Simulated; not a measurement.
# SiCO+ (doublet): trial inputs and their diagnosis

3 inputs are run for SiCO+ (doublet) as typed; the log has to tell whether the result can be used and what must change.

Method: the settings change from run to run; program: unnamed code, Gaussian basis.

25 further runs of the same task are left out: 3 for a known fault of the program, 8 that didn't finish, 14 set aside as unsound or not needed.

### 1 What is computed

The geometry is a PBE0/def2-TZVP stationary point (not a proven minimum) of the parent state, kept for this charge and spin.

3 atoms, charge 1, spin multiplicity 2.

Atoms are counted from 1 here; the program's logs count them from 0.

Bond lengths: C1–Si2 1.836 Å, Si2–O3 1.510 Å. Angles: C1–Si2–O3 180.0°.

### 2 Try 1

in.yaml reads:

```yaml
crystal:
  periodic: [false, false, false]
  atoms:
    - {symbol: C, position_ang: [0.000000, 0.000000, 1.727200]}
    - {symbol: Si, position_ang: [0.000000, 0.000000, -0.108700]}
    - {symbol: O, position_ang: [0.000000, 0.000000, -1.618500]}
basis:
  gaussian: {orbitals: cc-pVDZ}
total_charge: 1
magnetization: {spin_polarized: false, initial_magnetization: 1}
correlation: {method: ccsd_t, electrons: valence}
nroots: 3
```

The run is started by

```console
dft run in.yaml --threads 1 --pin off --events-out ev --progress --plain --max-ram 2393MiB
```

Output:

```text
Error: YAML parse error: error: line 12 column 1: unknown field `nroots`, expected one of crystal, accuracy, basis, kpoints, hamiltonian, magnetization, projection, total_charge, correlation, batch, efield, external_charges, scf, relax, neb, saddle, md, ramp, phonons, dielectric, real_time, elastic, magnetic_configurations, gw, evaluate, workflow, output, checkpoint, execution
  --> <input>:12:1
   |
10 | magnetization: {spin_polarized: false, initial_magnetization: 1}
11 | correlation: {method: ccsd_t, electrons: valence}
12 | nroots: 3
   | ^ unknown field `nroots`, expected one of crystal, accuracy, basis, kpoints, hamiltonian, magnetization, projection, total_charge, correlation, batch, efield, external_charges, scf, relax, neb, saddle, md, ramp, phonons, dielectric, real_time, elastic, magnetic_configurations, gw, evaluate, workflow, output, checkpoint, execution
```

It took 0.03 s on 1 thread of Arm Neoverse V2, shared host.

**Diagnosis.** The run was refused. The input holds a key that the program doesn't read here. Cure: remove it or spell it as the reference does.

### 3 Try 2

in.yaml reads:

```yaml
crystal:
  periodic: [false, false, false]
  atoms:
    - {symbol: C, position_ang: [0.000000, 0.000000, 1.727200]}
    - {symbol: Si, position_ang: [0.000000, 0.000000, -0.108700]}
    - {symbol: O, position_ang: [0.000000, 0.000000, -1.618500]}
basis:
  gaussian: {orbitals: cc-pVDZ}
total_charge: 1
magnetization: {spin_polarized: false, initial_magnetization: 1}
correlation: {method: fic_mrcisd_q, electrons: outside_noble_gas, active_space: {window: {electrons: 3, orbitals: 3}, places: [1, 2]}}
```

The command is unchanged.

Output:

```text
Error: invalid value for `correlation.active_space`: name one of window, places and ras
```

Run time: 0.03 s. Hardware: 1 thread of Arm Neoverse V2, shared host.

What is wrong: The run was refused. The active space is defined twice. Cure: keep one definition.

### 4 Try 3

in.yaml reads:

```yaml
crystal:
  periodic: [false, false, false]
  atoms:
    - {symbol: C, position_ang: [0.000000, 0.000000, 1.727200]}
    - {symbol: Si, position_ang: [0.000000, 0.000000, -0.108700]}
    - {symbol: O, position_ang: [0.000000, 0.000000, -1.618500]}
basis:
  gaussian: {orbitals: cc-pVDZ}
total_charge: 1
magnetization: {spin_polarized: false, initial_magnetization: 1}
correlation: {method: sc_nevpt2, electrons: outside_noble_gas, active_space: {window: {electrons: 3, orbitals: 3}, states: [{multiplicity: 2, irrep: 12, weights: [1]}]}}
scf: {lower_state_search: light}
```

Same command.

Output:

```text
Functional definition: HF
  name "HF"
  cite "Fock, Z. Phys. 61, 126 (1930) doi:10.1007/BF01340294"
  parent pbe
  exchange = exact_x
  correlation = 0
811 factors; integrals over basis functions are off by at most 2.0e-7 eV
mean field evaluation 1: about -10900.2712 eV, gradient 7.6e1 eV
mean field evaluation 2: about -10900.2758 eV, gradient 7.6e1 eV
mean field evaluation 4: about -10912.4665 eV, gradient 2.0e1 eV
mean field evaluation 8: about -10914.6964 eV, gradient 2.0e-1 eV
mean field evaluation 16: about -10906.5388 eV, gradient 5.9e0 eV
mean field evaluation 32: about -10907.3815 eV, gradient 3.7e0 eV
mean field evaluation 64: about -10912.9691 eV, gradient 2.9e-2 eV
mean field evaluation 96: about -10904.8456 eV, gradient 8.5e0 eV
mean field -10914.69610375 eV, -401.1076835660 hartree, gradient 2.6e-6 eV, S^2 0.750000; 5 other end points of the search recorded, 0 dependent functions left out
reference -10914.69610375 eV, -401.1076835660 hartree; 14, 13 occupied and 32, 33 virtual orbitals, 811 factors
Error: the irrep 12 is not accepted for these orbitals, which take A1, B1, B2, A2, or 1 to 4
```

Wall time 1.8 s (1 thread of Arm Neoverse V2, shared host).

Diagnosis: The run stopped with an error. The symmetry label isn't in the molecule's group. To mend it, name an irrep that the log lists.

### 5 Summary

| try | level | ended | cause | time |
| --- | --- | --- | --- | --- |
| 1 | CCSD(T) on ROHF/cc-pVDZ | refused | the input holds a key that the program doesn't read here | 0.03 s |
| 2 | MRCISD+Q(3,3)/cc-pVDZ | refused | the active space is defined twice | 0.03 s |
| 3 | NEVPT2(3,3)/cc-pVDZ | stopped by an error | the symmetry label isn't in the molecule's group | 1.8 s |

2 refused, 1 stopped by an error.
